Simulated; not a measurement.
# NaO+ (triplet): wB97M-V, HSE06 over a scan of the distance O1–Na2, cc-pVDZ

How well do these functionals follow the top wave-function level for NaO+ (triplet) over a scan of the distance O1–Na2?

Method: cc-pVDZ, all electrons in the functionals; program: unnamed code, Gaussian basis.

The runs, in order: wB97M-V, HSE06, at 2.027 Å; 2.223 Å; 2.517 Å; 2.820 Å; 3.122 Å; 3.477 Å; 4.001 Å; 4.659 Å; 5.632 Å; 6.835 Å; 8.513 Å.

79 further runs of the same task are left out: 65 for a known fault of the program, 11 that didn't finish, 3 set aside as unsound or not needed. Runs told in other sessions of the task aren't counted.

## 1. The geometry

The geometry derives from a PBE0/def2-TZVP stationary point (not a proven minimum). One bond is set to the value named and the two fragments are kept rigid.

2 atoms, charge 1, spin multiplicity 3.

Atoms are counted from 1 here; the program's logs count them from 0.

Bond lengths: O1–Na2 2.517 Å.

No dispersion term is added; wB97M-V holds VV10 nonlocal correlation. HSE06 is the plane-wave form.

The geometry shown and the zero of energy belong to the point 2.517 Å. The yardstick, FCI, and other wave-function levels (R restricted, U unrestricted, valence and pair active spaces) come from earlier runs.

## 2. wB97M-V, 2.027 Å

Input file in.yaml:

```yaml
crystal:
  periodic: [false, false, false]
  atoms:
    - {symbol: O, position_ang: [0.000000, 0.000000, 0.000000]}
    - {symbol: Na, position_ang: [0.000000, 0.000000, 2.027000]}
basis:
  gaussian: {orbitals: cc-pVDZ}
total_charge: 1
magnetization: {spin_polarized: true, initial_magnetization: 2}
hamiltonian: {xc: {name: wB97M-V}}
output: {orbitals: {seedname: orbitals}}
```

The run is started by

```bash
$ dft run in.yaml --threads 1 --pin off --events-out ev --progress --plain --max-ram 2393MiB
```

Standard output, shortened:

```text
Functional definition: wB97M-V
  name "wB97M-V"
  cite "Mardirossian & Head-Gordon, J. Chem. Phys. 144, 214110 (2016) doi:10.1063/1.4952647"
  cite "Becke, J. Chem. Phys. 107, 8554 (1997) doi:10.1063/1.475007"
  cite "Vydrov & Van Voorhis, J. Chem. Phys. 133, 244103 (2010) doi:10.1063/1.3521275"
  # Of w^i u^j: cxij and so on, Table III.
[...]
  gx(w, u) = 1 - cx + cx01*u + cx10*w
  gss(w, u) = css00 + css04*u^4 + css10*w + css20*w^2 + css43*w^4*u^3
  gos(w, u) = cos00 + cos10*w + (cos20 + cos21*u)*w^2 + (cos60 + cos61*u)*w^6
[...]
      + integral(e_c_pw_mod_opposite_spin*gos(b97_w_opposite, b97_u_opposite)) + vv10(b, c)
297 factors; integrals over basis functions are off by at most 6.4e-4 eV
116 factors; integrals over basis functions are off by at most 1.6e-4 eV
[...]
mean field -6452.43015038 eV, -237.1224344121 hartree, gradient 7.1e-6 eV, S^2 2.003414; 1 other end points of the search recorded, 0 dependent functions left out
reference -6452.43026009 eV, -237.1224384438 hartree; 10, 8 occupied and 22, 24 virtual orbitals, 297 factors
Total energy: -6452.43026009 eV, -237.1224384438 hartree
```

Run time: 4.9 s. Hardware: 1 thread of Intel Xeon at 2.60GHz, shared host.

From the report: ⟨S²⟩ of the determinant 2.003 (pure triplet: 2.00).

## 3. wB97M-V, 2.223 Å

in.yaml, as its differences from that of step 2:

```diff
@@ -4,3 +4,3 @@
     - {symbol: O, position_ang: [0.000000, 0.000000, 0.000000]}
-    - {symbol: Na, position_ang: [0.000000, 0.000000, 2.027000]}
+    - {symbol: Na, position_ang: [0.000000, 0.000000, 2.223000]}
 basis:
```

The command is unchanged.

Standard output, shortened:

```text
Functional definition: wB97M-V
  name "wB97M-V"
  cite "Mardirossian & Head-Gordon, J. Chem. Phys. 144, 214110 (2016) doi:10.1063/1.4952647"
  cite "Becke, J. Chem. Phys. 107, 8554 (1997) doi:10.1063/1.475007"
  cite "Vydrov & Van Voorhis, J. Chem. Phys. 133, 244103 (2010) doi:10.1063/1.3521275"
  # Of w^i u^j: cxij and so on, Table III.
[...]
  gx(w, u) = 1 - cx + cx01*u + cx10*w
  gss(w, u) = css00 + css04*u^4 + css10*w + css20*w^2 + css43*w^4*u^3
  gos(w, u) = cos00 + cos10*w + (cos20 + cos21*u)*w^2 + (cos60 + cos61*u)*w^6
[...]
      + integral(e_c_pw_mod_opposite_spin*gos(b97_w_opposite, b97_u_opposite)) + vv10(b, c)
297 factors; integrals over basis functions are off by at most 6.3e-4 eV
116 factors; integrals over basis functions are off by at most 1.6e-4 eV
[...]
mean field -6452.69397512 eV, -237.1321297925 hartree, gradient 1.2e-5 eV, S^2 2.003787; 1 other end points of the search recorded, 0 dependent functions left out
reference -6452.69409021 eV, -237.1321340222 hartree; 10, 8 occupied and 22, 24 virtual orbitals, 297 factors
Total energy: -6452.69409021 eV, -237.1321340222 hartree
```

Wall time 4.9 s (1 thread of Intel Xeon at 2.60GHz, shared host).

From the report: ⟨S²⟩ of the determinant 2.004 (pure triplet: 2.00).

## 4. wB97M-V, 2.517 Å

Input file in.yaml:

```yaml
crystal:
  periodic: [false, false, false]
  atoms:
    - {symbol: O, position_ang: [0.000000, 0.000000, 0.000000]}
    - {symbol: Na, position_ang: [0.000000, 0.000000, 2.517400]}
basis:
  gaussian: {orbitals: cc-pVDZ}
total_charge: 1
magnetization: {spin_polarized: true, initial_magnetization: 2}
hamiltonian: {xc: {name: wB97M-V}}
output: {forces: true, orbitals: {seedname: orbitals}}
```

Same command.

Standard output, shortened:

```text
Functional definition: wB97M-V
  name "wB97M-V"
  cite "Mardirossian & Head-Gordon, J. Chem. Phys. 144, 214110 (2016) doi:10.1063/1.4952647"
  cite "Becke, J. Chem. Phys. 107, 8554 (1997) doi:10.1063/1.475007"
  cite "Vydrov & Van Voorhis, J. Chem. Phys. 133, 244103 (2010) doi:10.1063/1.3521275"
  # Of w^i u^j: cxij and so on, Table III.
[...]
  gx(w, u) = 1 - cx + cx01*u + cx10*w
  gss(w, u) = css00 + css04*u^4 + css10*w + css20*w^2 + css43*w^4*u^3
  gos(w, u) = cos00 + cos10*w + (cos20 + cos21*u)*w^2 + (cos60 + cos61*u)*w^6
[...]
      + integral(e_c_pw_mod_opposite_spin*gos(b97_w_opposite, b97_u_opposite)) + vv10(b, c)
295 factors; integrals over basis functions are off by at most 6.0e-4 eV
116 factors; integrals over basis functions are off by at most 1.6e-4 eV
[...]
mean field -6452.78833225 eV, -237.1355973532 hartree, gradient 1.6e-5 eV, S^2 2.004278; 1 other end points of the search recorded, 0 dependent functions left out
[...]
reference -6452.78846242 eV, -237.1356021369 hartree; 10, 8 occupied and 22, 24 virtual orbitals, 295 factors
Total energy: -6452.78846242 eV, -237.1356021369 hartree
Atom 0 at     0.000000     0.000000     0.000000 Å, force     0.000000    -0.000000    -0.029352 eV/Å
Atom 1 at     0.000000     0.000000     2.517400 Å, force    -0.000000    -0.000000     0.029352 eV/Å
Dipole moment:     0.000000     0.000000     0.940390 e Å
```

It took 5 s on 1 thread of Intel Xeon at 2.60GHz, shared host.

From the report: ⟨S²⟩ of the determinant 2.004 (pure triplet: 2.00).

## 5. wB97M-V, 2.820 Å

in.yaml, as its differences from that of step 4:

```diff
@@ -4,3 +4,3 @@
     - {symbol: O, position_ang: [0.000000, 0.000000, 0.000000]}
-    - {symbol: Na, position_ang: [0.000000, 0.000000, 2.517400]}
+    - {symbol: Na, position_ang: [0.000000, 0.000000, 2.820000]}
 basis:
```

Same command.

Standard output, shortened:

```text
Functional definition: wB97M-V
  name "wB97M-V"
  cite "Mardirossian & Head-Gordon, J. Chem. Phys. 144, 214110 (2016) doi:10.1063/1.4952647"
  cite "Becke, J. Chem. Phys. 107, 8554 (1997) doi:10.1063/1.475007"
  cite "Vydrov & Van Voorhis, J. Chem. Phys. 133, 244103 (2010) doi:10.1063/1.3521275"
  # Of w^i u^j: cxij and so on, Table III.
[...]
  gx(w, u) = 1 - cx + cx01*u + cx10*w
  gss(w, u) = css00 + css04*u^4 + css10*w + css20*w^2 + css43*w^4*u^3
  gos(w, u) = cos00 + cos10*w + (cos20 + cos21*u)*w^2 + (cos60 + cos61*u)*w^6
[...]
      + integral(e_c_pw_mod_opposite_spin*gos(b97_w_opposite, b97_u_opposite)) + vv10(b, c)
294 factors; integrals over basis functions are off by at most 7.4e-4 eV
116 factors; integrals over basis functions are off by at most 1.6e-4 eV
[...]
mean field -6452.75818559 eV, -237.1344894839 hartree, gradient 1.8e-5 eV, S^2 2.004549; 1 other end points of the search recorded, 0 dependent functions left out
[...]
reference -6452.75832864 eV, -237.1344947408 hartree; 10, 8 occupied and 22, 24 virtual orbitals, 294 factors
Total energy: -6452.75832864 eV, -237.1344947408 hartree
Atom 0 at     0.000000     0.000000     0.000000 Å, force     0.000000    -0.000000     0.184137 eV/Å
Atom 1 at     0.000000     0.000000     2.820000 Å, force    -0.000000    -0.000000    -0.184137 eV/Å
Dipole moment:    -0.000000    -0.000000     1.061333 e Å
```

It took 5.5 s on 1 thread of Intel Xeon at 2.60GHz, shared host.

From the report: ⟨S²⟩ of the determinant 2.005 (pure triplet: 2.00).

From 2.517 Å: +0.030 eV.

## 6. wB97M-V, 3.122 Å

in.yaml, as its differences from that of step 5:

```diff
@@ -4,3 +4,3 @@
     - {symbol: O, position_ang: [0.000000, 0.000000, 0.000000]}
-    - {symbol: Na, position_ang: [0.000000, 0.000000, 2.820000]}
+    - {symbol: Na, position_ang: [0.000000, 0.000000, 3.122000]}
 basis:
```

The command is unchanged.

Standard output, shortened:

```text
Functional definition: wB97M-V
  name "wB97M-V"
  cite "Mardirossian & Head-Gordon, J. Chem. Phys. 144, 214110 (2016) doi:10.1063/1.4952647"
  cite "Becke, J. Chem. Phys. 107, 8554 (1997) doi:10.1063/1.475007"
  cite "Vydrov & Van Voorhis, J. Chem. Phys. 133, 244103 (2010) doi:10.1063/1.3521275"
  # Of w^i u^j: cxij and so on, Table III.
[...]
  gx(w, u) = 1 - cx + cx01*u + cx10*w
  gss(w, u) = css00 + css04*u^4 + css10*w + css20*w^2 + css43*w^4*u^3
  gos(w, u) = cos00 + cos10*w + (cos20 + cos21*u)*w^2 + (cos60 + cos61*u)*w^6
[...]
      + integral(e_c_pw_mod_opposite_spin*gos(b97_w_opposite, b97_u_opposite)) + vv10(b, c)
294 factors; integrals over basis functions are off by at most 8.0e-4 eV
116 factors; integrals over basis functions are off by at most 1.6e-4 eV
[...]
mean field -6452.69246626 eV, -237.1320743431 hartree, gradient 5.8e-6 eV, S^2 2.004525; 1 other end points of the search recorded, 0 dependent functions left out
[...]
reference -6452.69259996 eV, -237.1320792566 hartree; 10, 8 occupied and 22, 24 virtual orbitals, 294 factors
Total energy: -6452.69259996 eV, -237.1320792566 hartree
Atom 0 at     0.000000     0.000000     0.000000 Å, force     0.000000    -0.000000     0.236879 eV/Å
Atom 1 at     0.000000     0.000000     3.122000 Å, force     0.000000     0.000000    -0.236879 eV/Å
Dipole moment:    -0.000000     0.000000     1.193526 e Å
```

It took 5.5 s on 1 thread of Intel Xeon at 2.60GHz, shared host.

From the report: ⟨S²⟩ of the determinant 2.005 (pure triplet: 2.00).

From 2.517 Å: +0.096 eV.

## 7. wB97M-V, 3.477 Å

in.yaml, as its differences from that of step 6:

```diff
@@ -4,3 +4,3 @@
     - {symbol: O, position_ang: [0.000000, 0.000000, 0.000000]}
-    - {symbol: Na, position_ang: [0.000000, 0.000000, 3.122000]}
+    - {symbol: Na, position_ang: [0.000000, 0.000000, 3.477000]}
 basis:
```

The command is unchanged.

Standard output, shortened:

```text
Functional definition: wB97M-V
  name "wB97M-V"
  cite "Mardirossian & Head-Gordon, J. Chem. Phys. 144, 214110 (2016) doi:10.1063/1.4952647"
  cite "Becke, J. Chem. Phys. 107, 8554 (1997) doi:10.1063/1.475007"
  cite "Vydrov & Van Voorhis, J. Chem. Phys. 133, 244103 (2010) doi:10.1063/1.3521275"
  # Of w^i u^j: cxij and so on, Table III.
[...]
  gx(w, u) = 1 - cx + cx01*u + cx10*w
  gss(w, u) = css00 + css04*u^4 + css10*w + css20*w^2 + css43*w^4*u^3
  gos(w, u) = cos00 + cos10*w + (cos20 + cos21*u)*w^2 + (cos60 + cos61*u)*w^6
[...]
      + integral(e_c_pw_mod_opposite_spin*gos(b97_w_opposite, b97_u_opposite)) + vv10(b, c)
294 factors; integrals over basis functions are off by at most 8.4e-4 eV
116 factors; integrals over basis functions are off by at most 1.7e-4 eV
[...]
mean field -6452.60811770 eV, -237.1289745907 hartree, gradient 2.0e-6 eV, S^2 2.004219; 1 other end points of the search recorded, 0 dependent functions left out
[...]
reference -6452.60821649 eV, -237.1289782212 hartree; 10, 8 occupied and 22, 24 virtual orbitals, 294 factors
Total energy: -6452.60821649 eV, -237.1289782212 hartree
Atom 0 at     0.000000     0.000000     0.000000 Å, force     0.000000    -0.000000     0.231426 eV/Å
Atom 1 at     0.000000     0.000000     3.477000 Å, force    -0.000000     0.000000    -0.231426 eV/Å
Dipole moment:    -0.000000    -0.000000     1.359321 e Å
```

It took 6 s on 1 thread of Intel Xeon at 2.60GHz, shared host.

From the report: ⟨S²⟩ of the determinant 2.004 (pure triplet: 2.00).

From 2.517 Å: +0.180 eV.

## 8. wB97M-V, 4.001 Å

Input file in.yaml:

```yaml
crystal:
  periodic: [false, false, false]
  atoms:
    - {symbol: O, position_ang: [0.000000, 0.000000, 0.000000]}
    - {symbol: Na, position_ang: [0.000000, 0.000000, 4.001000]}
basis:
  gaussian: {orbitals: cc-pVDZ}
total_charge: 1
magnetization: {spin_polarized: true, initial_magnetization: 2}
hamiltonian: {xc: {name: wB97M-V}}
output: {orbitals: {seedname: orbitals}}
```

Launched as before.

Standard output, shortened:

```text
Functional definition: wB97M-V
  name "wB97M-V"
  cite "Mardirossian & Head-Gordon, J. Chem. Phys. 144, 214110 (2016) doi:10.1063/1.4952647"
  cite "Becke, J. Chem. Phys. 107, 8554 (1997) doi:10.1063/1.475007"
  cite "Vydrov & Van Voorhis, J. Chem. Phys. 133, 244103 (2010) doi:10.1063/1.3521275"
  # Of w^i u^j: cxij and so on, Table III.
[...]
  gx(w, u) = 1 - cx + cx01*u + cx10*w
  gss(w, u) = css00 + css04*u^4 + css10*w + css20*w^2 + css43*w^4*u^3
  gos(w, u) = cos00 + cos10*w + (cos20 + cos21*u)*w^2 + (cos60 + cos61*u)*w^6
[...]
      + integral(e_c_pw_mod_opposite_spin*gos(b97_w_opposite, b97_u_opposite)) + vv10(b, c)
294 factors; integrals over basis functions are off by at most 8.6e-4 eV
116 factors; integrals over basis functions are off by at most 1.7e-4 eV
[...]
mean field -6452.49948352 eV, -237.1249823582 hartree, gradient 8.8e-6 eV, S^2 2.003592; 1 other end points of the search recorded, 0 dependent functions left out
reference -6452.49956916 eV, -237.1249855055 hartree; 10, 8 occupied and 22, 24 virtual orbitals, 294 factors
Total energy: -6452.49956916 eV, -237.1249855055 hartree
```

Run time: 5.5 s. Hardware: 1 thread of Intel Xeon at 2.60GHz, shared host.

From the report: ⟨S²⟩ of the determinant 2.004 (pure triplet: 2.00).

From 2.517 Å: +0.289 eV.

## 9. wB97M-V, 4.659 Å

in.yaml, as its differences from that of step 8:

```diff
@@ -4,3 +4,3 @@
     - {symbol: O, position_ang: [0.000000, 0.000000, 0.000000]}
-    - {symbol: Na, position_ang: [0.000000, 0.000000, 4.001000]}
+    - {symbol: Na, position_ang: [0.000000, 0.000000, 4.659000]}
 basis:
```

The command is unchanged.

Standard output, shortened:

```text
Functional definition: wB97M-V
  name "wB97M-V"
  cite "Mardirossian & Head-Gordon, J. Chem. Phys. 144, 214110 (2016) doi:10.1063/1.4952647"
  cite "Becke, J. Chem. Phys. 107, 8554 (1997) doi:10.1063/1.475007"
  cite "Vydrov & Van Voorhis, J. Chem. Phys. 133, 244103 (2010) doi:10.1063/1.3521275"
  # Of w^i u^j: cxij and so on, Table III.
[...]
  gx(w, u) = 1 - cx + cx01*u + cx10*w
  gss(w, u) = css00 + css04*u^4 + css10*w + css20*w^2 + css43*w^4*u^3
  gos(w, u) = cos00 + cos10*w + (cos20 + cos21*u)*w^2 + (cos60 + cos61*u)*w^6
[...]
      + integral(e_c_pw_mod_opposite_spin*gos(b97_w_opposite, b97_u_opposite)) + vv10(b, c)
294 factors; integrals over basis functions are off by at most 6.8e-4 eV
116 factors; integrals over basis functions are off by at most 1.7e-4 eV
[...]
mean field -6452.41154386 eV, -237.1217506353 hartree, gradient 5.3e-6 eV, S^2 2.002953; 1 other end points of the search recorded, 0 dependent functions left out
reference -6452.41163990 eV, -237.1217541648 hartree; 10, 8 occupied and 22, 24 virtual orbitals, 294 factors
Total energy: -6452.41163990 eV, -237.1217541648 hartree
```

It took 6 s on 1 thread of Intel Xeon at 2.60GHz, shared host.

From the report: ⟨S²⟩ of the determinant 2.003 (pure triplet: 2.00).

From 2.517 Å: +0.377 eV.

## 10. wB97M-V, 5.632 Å

in.yaml, as its differences from that of step 9:

```diff
@@ -4,3 +4,3 @@
     - {symbol: O, position_ang: [0.000000, 0.000000, 0.000000]}
-    - {symbol: Na, position_ang: [0.000000, 0.000000, 4.659000]}
+    - {symbol: Na, position_ang: [0.000000, 0.000000, 5.632000]}
 basis:
```

Launched as before.

Standard output, shortened:

```text
Functional definition: wB97M-V
  name "wB97M-V"
  cite "Mardirossian & Head-Gordon, J. Chem. Phys. 144, 214110 (2016) doi:10.1063/1.4952647"
  cite "Becke, J. Chem. Phys. 107, 8554 (1997) doi:10.1063/1.475007"
  cite "Vydrov & Van Voorhis, J. Chem. Phys. 133, 244103 (2010) doi:10.1063/1.3521275"
  # Of w^i u^j: cxij and so on, Table III.
[...]
  gx(w, u) = 1 - cx + cx01*u + cx10*w
  gss(w, u) = css00 + css04*u^4 + css10*w + css20*w^2 + css43*w^4*u^3
  gos(w, u) = cos00 + cos10*w + (cos20 + cos21*u)*w^2 + (cos60 + cos61*u)*w^6
[...]
      + integral(e_c_pw_mod_opposite_spin*gos(b97_w_opposite, b97_u_opposite)) + vv10(b, c)
294 factors; integrals over basis functions are off by at most 3.8e-4 eV
116 factors; integrals over basis functions are off by at most 1.7e-4 eV
[...]
mean field -6452.36249903 eV, -237.1199482709 hartree, gradient 2.6e-6 eV, S^2 2.002530; 1 other end points of the search recorded, 0 dependent functions left out
reference -6452.36259785 eV, -237.1199519025 hartree; 10, 8 occupied and 22, 24 virtual orbitals, 294 factors
Total energy: -6452.36259785 eV, -237.1199519025 hartree
```

Wall time 7 s (1 thread of Intel Xeon at 2.60GHz, shared host).

From the report: ⟨S²⟩ of the determinant 2.003 (pure triplet: 2.00).

From 2.517 Å: +0.426 eV.

## 11. wB97M-V, 6.835 Å

Input file in.yaml:

```yaml
crystal:
  periodic: [false, false, false]
  atoms:
    - {symbol: O, position_ang: [0.000000, 0.000000, 0.000000]}
    - {symbol: Na, position_ang: [0.000000, 0.000000, 6.835000]}
basis:
  gaussian: {orbitals: cc-pVDZ}
total_charge: 1
magnetization: {spin_polarized: true, initial_magnetization: 2}
hamiltonian: {xc: {name: wB97M-V}}
output: {forces: true, orbitals: {seedname: orbitals}}
```

Launched as before.

Standard output, shortened:

```text
Functional definition: wB97M-V
  name "wB97M-V"
  cite "Mardirossian & Head-Gordon, J. Chem. Phys. 144, 214110 (2016) doi:10.1063/1.4952647"
  cite "Becke, J. Chem. Phys. 107, 8554 (1997) doi:10.1063/1.475007"
  cite "Vydrov & Van Voorhis, J. Chem. Phys. 133, 244103 (2010) doi:10.1063/1.3521275"
  # Of w^i u^j: cxij and so on, Table III.
[...]
  gx(w, u) = 1 - cx + cx01*u + cx10*w
  gss(w, u) = css00 + css04*u^4 + css10*w + css20*w^2 + css43*w^4*u^3
  gos(w, u) = cos00 + cos10*w + (cos20 + cos21*u)*w^2 + (cos60 + cos61*u)*w^6
[...]
      + integral(e_c_pw_mod_opposite_spin*gos(b97_w_opposite, b97_u_opposite)) + vv10(b, c)
294 factors; integrals over basis functions are off by at most 2.2e-4 eV
116 factors; integrals over basis functions are off by at most 1.7e-4 eV
[...]
mean field -6452.33822486 eV, -237.1190562116 hartree, gradient 6.2e-9 eV, S^2 2.002339; 2 other end points of the search recorded, 0 dependent functions left out
[...]
reference -6452.33833384 eV, -237.1190602164 hartree; 10, 8 occupied and 22, 24 virtual orbitals, 294 factors
Total energy: -6452.33833384 eV, -237.1190602164 hartree
Atom 0 at     0.000000     0.000000     0.000000 Å, force     0.000000    -0.000000     0.014350 eV/Å
Atom 1 at     0.000000     0.000000     6.835000 Å, force    -0.000000    -0.000000    -0.014350 eV/Å
Dipole moment:    -0.000000    -0.000000     2.867480 e Å
```

It took 21 s on 1 thread of Intel Xeon at 2.60GHz, shared host.

From the report: ⟨S²⟩ of the determinant 2.002 (pure triplet: 2.00).

From 2.517 Å: +0.450 eV.

## 12. wB97M-V, 8.513 Å

Input file in.yaml:

```yaml
crystal:
  periodic: [false, false, false]
  atoms:
    - {symbol: O, position_ang: [0.000000, 0.000000, 0.000000]}
    - {symbol: Na, position_ang: [0.000000, 0.000000, 8.513000]}
basis:
  gaussian: {orbitals: cc-pVDZ}
total_charge: 1
magnetization: {spin_polarized: true, initial_magnetization: 2}
hamiltonian: {xc: {name: wB97M-V}}
output: {orbitals: {seedname: orbitals}}
```

The command is unchanged.

Standard output, shortened:

```text
Functional definition: wB97M-V
  name "wB97M-V"
  cite "Mardirossian & Head-Gordon, J. Chem. Phys. 144, 214110 (2016) doi:10.1063/1.4952647"
  cite "Becke, J. Chem. Phys. 107, 8554 (1997) doi:10.1063/1.475007"
  cite "Vydrov & Van Voorhis, J. Chem. Phys. 133, 244103 (2010) doi:10.1063/1.3521275"
  # Of w^i u^j: cxij and so on, Table III.
[...]
  gx(w, u) = 1 - cx + cx01*u + cx10*w
  gss(w, u) = css00 + css04*u^4 + css10*w + css20*w^2 + css43*w^4*u^3
  gos(w, u) = cos00 + cos10*w + (cos20 + cos21*u)*w^2 + (cos60 + cos61*u)*w^6
[...]
      + integral(e_c_pw_mod_opposite_spin*gos(b97_w_opposite, b97_u_opposite)) + vv10(b, c)
294 factors; integrals over basis functions are off by at most 8.4e-5 eV
116 factors; integrals over basis functions are off by at most 1.7e-4 eV
[...]
mean field -6452.32502998 eV, -237.1185713086 hartree, gradient 4.7e-6 eV, S^2 2.002256; 2 other end points of the search recorded, 0 dependent functions left out
reference -6452.32507848 eV, -237.1185730913 hartree; 10, 8 occupied and 22, 24 virtual orbitals, 294 factors
Total energy: -6452.32507848 eV, -237.1185730913 hartree
```

It took 16 s on 1 thread of Intel Xeon at 2.60GHz, shared host.

From the report: ⟨S²⟩ of the determinant 2.002 (pure triplet: 2.00).

From 2.517 Å: +0.463 eV.

## 13. HSE06, 2.027 Å

Input file in.yaml:

```yaml
crystal:
  periodic: [false, false, false]
  atoms:
    - {symbol: O, position_ang: [0.000000, 0.000000, 0.000000]}
    - {symbol: Na, position_ang: [0.000000, 0.000000, 2.027000]}
basis:
  gaussian: {orbitals: cc-pVDZ}
total_charge: 1
magnetization: {spin_polarized: true, initial_magnetization: 2}
hamiltonian: {xc: {name: HSE06}}
```

Launched as before.

Standard output, shortened:

```text
Functional definition: HSE06
  name "HSE06"
  cite "Heyd, Scuseria & Ernzerhof, J. Chem. Phys. 118, 8207 (2003) doi:10.1063/1.1564060"
  cite "Krukau, Vydrov, Izmaylov & Scuseria, J. Chem. Phys. 125, 224106 (2006) doi:10.1063/1.2404663"
  cite "Heyd & Scuseria, J. Chem. Phys. 120, 7274 (2004) doi:10.1063/1.1668634"
  cite "Ernzerhof & Perdew, J. Chem. Phys. 109, 3313 (1998) doi:10.1063/1.476928"
  cite "Perdew, Burke & Ernzerhof, Phys. Rev. Lett. 77, 3865 (1996) doi:10.1103/PhysRevLett.77.3865"
  parent pbe
[...]
  # The whole range is PBE's own exchange, as in plane waves. The composition of these papers is wPBEh.
[...]
297 factors; integrals over basis functions are off by at most 6.4e-4 eV
42 factors; integrals over basis functions are off by at most 1.9e-5 eV
[...]
mean field -6448.24662622 eV, -236.9686927350 hartree, gradient 6.6e-6 eV, S^2 2.002657; 1 other end points of the search recorded, 0 dependent functions left out
reference -6448.24672463 eV, -236.9686963516 hartree; 10, 8 occupied and 22, 24 virtual orbitals, 297 factors
Total energy: -6448.24672463 eV, -236.9686963516 hartree
```

Wall time 1.6 s (1 thread of Intel Xeon at 2.60GHz, shared host).

From the report: ⟨S²⟩ of the determinant 2.003 (pure triplet: 2.00).

(Continued in part 2 of 2.)
